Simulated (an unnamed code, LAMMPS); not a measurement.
# Rutile GeO2: properties by level of theory

Reference values: lattice constant a 4.397 Å (measured, temperature not stated, not corrected to a static lattice; as tabulated in Saito and Ono (2011), arXiv:1008.4998); lattice parameter c 2.862 Å (measured, room temperature, not corrected to a static lattice; as tabulated in Hiroi (2015), arXiv:1503.02262).

```json
[
 {"level (code)": "ionic model pedone2006 (rigid ions, LAMMPS)", "lattice constant a (Å)": "4.426", "lattice parameter c (Å)": "2.880"},
 {"level (code)": "ionic model woodley1999 (rigid ions, LAMMPS)", "lattice constant a (Å)": "4.306", "lattice parameter c (Å)": "2.971"},
 {"level (code)": "LDA (unnamed code)", "lattice constant a (Å)": "4.379", "lattice parameter c (Å)": "2.865"},
 {"level (code)": "PBEsol (unnamed code)", "lattice constant a (Å)": "4.428", "lattice parameter c (Å)": "2.884"},
 {"level (code)": "PBE-D4 (unnamed code)", "lattice constant a (Å)": "4.448", "lattice parameter c (Å)": "2.898"},
 {"level (code)": "rVV10 (unnamed code)", "lattice constant a (Å)": "4.495", "lattice parameter c (Å)": "2.933"}
]
```

Differences from the reference values (errors of the level alone only where the reference is corrected to a static lattice):

```json
[
 {"level": "ionic model pedone2006", "lattice constant a (%)": "+0.66", "lattice parameter c (%)": "+0.63"},
 {"level": "ionic model woodley1999", "lattice constant a (%)": "-2.07", "lattice parameter c (%)": "+3.81"},
 {"level": "LDA", "lattice constant a (%)": "-0.41", "lattice parameter c (%)": "+0.10"},
 {"level": "PBEsol", "lattice constant a (%)": "+0.71", "lattice parameter c (%)": "+0.77"},
 {"level": "PBE-D4", "lattice constant a (%)": "+1.16", "lattice parameter c (%)": "+1.26"},
 {"level": "rVV10", "lattice constant a (%)": "+2.23", "lattice parameter c (%)": "+2.48"}
]
```

Nearest: lattice constant a, not ranked (reference at room or unstated temperature); lattice parameter c, not ranked (reference at room or unstated temperature). Empirical potentials aren't ranked on values they can be fitted to.

Empirical potentials (ionic model pedone2006, ionic model woodley1999) are fitted to chosen data, which need not cover the solid at hand: agreement can be built in, and what lay outside the fit can be far off.

The unnamed code's density-functional and Hartree–Fock values are scalar-relativistic unless marked +SOC, with PAW data made under PBE.

Differences are worked out from the printed values.

The unnamed code is a first-principles code.
